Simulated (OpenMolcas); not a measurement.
# CHCl2F (SMILES FC(Cl)Cl): HF/ANO-R2 (DKH1, RICD fitting)

What is the vertical electron affinity of CHCl2F at HF/ANO-R2 (DKH1, RICD fitting)? 

The results are computed with OpenMolcas 26.06.

**Measured values to compare with.**

From NIST CCCBDB, for the gas: dipole moment 1.29 D.

The results are compared with them further down.

## (1) The system as given

CHCl2F has 5 atoms, charge 0, and is taken as a singlet. SMILES: `FC(Cl)Cl`. Geometry: relaxed at PBE0-D4/def2-TZVP.

Bond lengths: F1–C2 1.340 Å, C2–Cl3 1.759 Å, C2–Cl4 1.759 Å, C2–H5 1.088 Å. Angles: F1–C2–Cl3 109.4°, F1–C2–Cl4 109.4°, Cl3–C2–Cl4 111.6°, F1–C2–H5 109.7°, Cl3–C2–H5 108.4°, Cl4–C2–H5 108.4°.

## (2) Energy and forces at HF/ANO-R2 (DKH1, RICD fitting)

Input file job.inp:

```
* CHCl2F Hartree-Fock

&GATEWAY
  Coord
  5
  bohr
  F     -1.11607225     0.25038871     2.32511902
  C      0.01209425     0.18783878     0.05801459
  Cl     2.75881117    -1.67580913     0.23980625
  Cl    -2.11724915    -0.99248416    -2.20549936
  H      0.55671332     2.09079298    -0.49605311
  Basis
  ANO-R2
  Group
  NoSym
  RICD

&SEWARD
  Relativistic
  R01O00
  Expert

&SCF
  PrOrbitals
  1 1

&ALASKA
```

Command:

```sh
$ export MOLCAS_MEM=1860
$ pymolcas job.inp > job.log
```

The program printed (excerpt; [...] marks lines left out):

```text
--- Start Module: gateway ---
[...]
--- Stop Module: gateway /rc=_RC_ALL_IS_WELL_ ---
[...]
 ###    WARNING:  EXPERT option is ON!                                       ###
 ###############################################################################
               SEWARD will generate:
[...]
      Basis functions          158
[...]
--- Start Module: scf ---
[...]
       Convergence after  11 Iterations
[...]
::    Total SCF energy                              -1060.4226645960
[...]
      Total spin, S                                     0.0000000000
[...]
      Total electronic charge=   50.000000
      Total            charge=   -0.000000
[...]
      Dipole Moment (debye):
      Origin of the operator (angstrom)=    0.0101   -0.4370   -0.1265
                   X=  4.8598E-01               Y=  1.1611E+00               Z= -6.4460E-01           Total=  1.4142E+00
      Quadrupole Moment (debye*angstrom):
[...]
--- Stop Module: scf /rc=_RC_ALL_IS_WELL_ ---
[...]
--- Start Module: alaska ---
[...]
 *              Molecular gradients               *
 **************************************************
  Irreducible representation: a
 ------------------------------------------------------------------------------------------
                              X                       Y                       Z
 ------------------------------------------------------------------------------------------
  F1               -7.06489602427851E-03    6.75395168985737E-04    1.42785735958704E-02
  C2                1.99421415879097E-03   -7.27462665638434E-03   -6.01427151989009E-03
  CL3               2.88019496352021E-03   -1.72069716474255E-03   -1.03231530474757E-03
  CL4              -1.22005305436090E-03   -1.15170420379407E-03   -3.08975706013825E-03
  H5                3.41053995609286E-03    9.47163285595298E-03   -4.14222971101319E-03
 ------------------------------------------------------------------------------------------
--- Stop Module: alaska /rc=_RC_ALL_IS_WELL_ ---
[...]
```

It took 38 s on 1 thread of Arm Neoverse V1, shared host; peak memory 0.51 GiB.

## (3) The doublet anion at the same level

Input file job.input:

```
&GATEWAY
  Coord
  5
  bohr
  F     -1.11607225     0.25038871     2.32511902
  C      0.01209425     0.18783878     0.05801459
  Cl     2.75881117    -1.67580913     0.23980625
  Cl    -2.11724915    -0.99248416    -2.20549936
  H      0.55671332     2.09079298    -0.49605311
  Basis = ANO-R2
  Group = NoSym
  RICD

&SEWARD
  Relativistic = R01O00
  Expert

&SCF
  UHF
  Charge = -1
  Spin = 2
  PrOrbitals = 1 1

&ALASKA
```

Command:

```sh
$ export MOLCAS_MEM=1860
$ pymolcas job.input > job.log
```

The program printed (excerpt; [...] marks lines left out):

```text
--- Start Module: gateway ---
[...]
--- Stop Module: gateway /rc=_RC_ALL_IS_WELL_ ---
[...]
 ###    WARNING:  EXPERT option is ON!                                       ###
 ###############################################################################
               SEWARD will generate:
[...]
      Basis functions          158
[...]
--- Start Module: scf ---
[...]
       Convergence after  19 Iterations
[...]
::    Total SCF energy                              -1060.3513196897
[...]
      Total spin, S                                     0.5005223639
[...]
      Total electronic charge=   51.000000
      Total            charge=   -1.000000
[...]
      Dipole Moment (debye):
      Origin of the operator (angstrom)=    0.0101   -0.4370   -0.1265
                   X= -1.4803E+00               Y= -8.5824E+00               Z=  5.5299E-01           Total=  8.7267E+00
      Center of Charge (angstrom)
[...]
--- Stop Module: scf /rc=_RC_ALL_IS_WELL_ ---
[...]
--- Start Module: alaska ---
[...]
 *              Molecular gradients               *
 **************************************************
  Irreducible representation: a
 ------------------------------------------------------------------------------------------
                              X                       Y                       Z
 ------------------------------------------------------------------------------------------
  F1               -4.55153784887230E-03    7.09120762249515E-03    1.10622375034346E-02
  C2                3.11515387542460E-03   -1.49478289689391E-02   -1.03985972248717E-02
  CL3              -1.84294998650003E-03    7.17127627000025E-03   -2.44570580111914E-03
  CL4               4.56473557028403E-03    6.26770011782973E-03    7.66564114424995E-04
  H5               -1.28540161023327E-03   -5.58235504131588E-03    1.01550140844764E-03
 ------------------------------------------------------------------------------------------
--- Stop Module: alaska /rc=_RC_ALL_IS_WELL_ ---
[...]
```

It took 65 s on 1 thread of Arm Neoverse V1, shared host; peak memory 0.51 GiB.

## (4) Summary of results

At HF/ANO-R2 (DKH1, RICD fitting):

| quantity | value |
| --- | --- |
| singlet CHCl2F: total energy | -1060.42266 Eh |
| singlet CHCl2F: dipole moment | 1.41 D |
| singlet CHCl2F: HOMO energy | -12.49 eV |
| singlet CHCl2F: LUMO energy | 2.16 eV |
| singlet CHCl2F: HOMO–LUMO gap | 14.65 eV |
| singlet CHCl2F: largest force on an atom | 0.820 eV/Å |
| doublet anion: total energy | -1060.35132 Eh |
| doublet anion: HOMO energy (highest over α and β) | 1.71 eV |
| doublet anion: LUMO energy (lowest over α and β) | 7.48 eV |
| doublet anion: ⟨S²⟩ | 0.751 |
| doublet anion: largest force on an atom | 0.950 eV/Å |
| vertical electron affinity (to the doublet anion) | -1.941 eV |

In words: The anion lies 1.94 eV (45 kcal/mol) above the neutral: the electron isn't bound at this level, and such a value depends on the basis. Without diffuse functions anions come out too high. Hartree–Fock misses the correlation that binds many anions. The largest force (singlet CHCl2F) is 0.82 eV/Å: the shape isn't a stationary point for this species at this level. At HF/ANO-R2: The measured dipole moment is 1.29 D (NIST CCCBDB); the computed value is 0.12 D (10 %) too high. Mulliken charges (doublet anion) run from -1.27 on H5 to +0.65 on C2; they depend strongly on the basis. The HOMO (doublet anion) lies at positive energy, 1.71 eV: the electron is unbound at this level or held by a compact basis; values depend on the basis.
